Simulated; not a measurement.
## LaAlO3, first-principles data

LaAlO$_{3}$:
```yaml
crystal:
  lattice:
    - [2.65086, 1.53047, 4.31147]
    - [-2.65086, 1.53047, 4.31147]
    - [0.00000, -3.06094, 4.31147]
  atoms:
    - { symbol: La, position: [0.25000, 0.25000, 0.25000] }
    - { symbol: La, position: [0.75000, 0.75000, 0.75000] }
    - { symbol: Al, position: [0.00000, 0.00000, 0.00000] }
    - { symbol: Al, position: [0.50000, 0.50000, 0.50000] }
    - { symbol: O, position: [0.78104, 0.71896, 0.25000] }
    - { symbol: O, position: [0.25000, 0.78104, 0.71896] }
    - { symbol: O, position: [0.71896, 0.25000, 0.78104] }
    - { symbol: O, position: [0.21896, 0.28104, 0.75000] }
    - { symbol: O, position: [0.75000, 0.21896, 0.28104] }
    - { symbol: O, position: [0.28104, 0.75000, 0.21896] }
```

Space group R-3c (No. 167); conventional cell a = b = 5.302 Å, c = 12.934 Å, α = β = 90.00°, γ = 120.00°.

Method: LDA (plane waves, PAW). The cell and atoms are relaxed at this level. Other levels are named where they apply.

### Cell and energy

```yaml
volume_per_atom: 10.50 Å³
density: 6.77 g/cm³
Formation energy from the elements (no fitted shifts): -3.54 eV/atom
```

### Electronic structure

```yaml
band_gap: 3.89 eV (smallest direct gap 3.90 eV)
valence_band_maximum: at F
conduction_band_minimum: at Γ
Electron effective mass, band 1 of 2 at the edge: 0.74 along x, 0.72 along z (mₑ)
Electron effective mass, band 2 of 2 at the edge: 0.73 along x, 0.72 along z (mₑ)
```

### Mechanics

```yaml
Bulk modulus (Birch–Murnaghan fit): 210 GPa
Pressure derivative B′: 4.3
```

### Dielectric response

```yaml
Electronic dielectric constant ε∞ (DFPT): 4.78 (xx = yy), 4.72 (zz)
Static dielectric constant ε0 (ions relaxed, cell fixed): 24.6 (xx = yy), 27.9 (zz)
Born charges (a third of the trace): La +4.42, Al +2.93, O -2.45 e
```

### Phonons

```yaml
Highest zone-centre frequency (without LO–TO term): 776 cm⁻¹
zone_centre_stability: no imaginary mode at Γ
dynamical_stability_on_the_path: unstable, down to 20i cm⁻¹
```

Measured values beside these (the calculation is for a static lattice, so differences also hold thermal and zero-point effects unless the basis says static lattice):

| quantity | measured | LDA | basis and source |
|---|---|---|---|
| a (Å) | 5.360 | 5.302 | 0 K or low temperature; 4 K; as given in arXiv:2109.13345 |
| c (Å) | 13.086 | 12.934 | 0 K or low temperature; 4 K; as given in arXiv:2109.13345 |
| ε∞ | 4.00 | 4.76 | temperature not stated; as given in Jiangang He, Cesare Franchini, Journal of Physics Condensed Matter (2017), arXiv:1706.08159 |
| ΔH_f (eV/atom) | -3.72 | -3.54 | room temperature; 298 K; phase assumed; as given in Amanda Wang, Ryan Kingsbury, Matthew McDermott et al., Scientific Reports (2021), doi:10.1038/s41598-021-94550-5 |

Symmetry was held in the LDA relaxation. The references are the lowest solids computed at this level, not always the standard phases (solids in place of the gases). Scalar-relativistic: spin–orbit coupling is off unless named, which matters more the heavier the elements.

Potentials: the later of the program's two PAW sets.
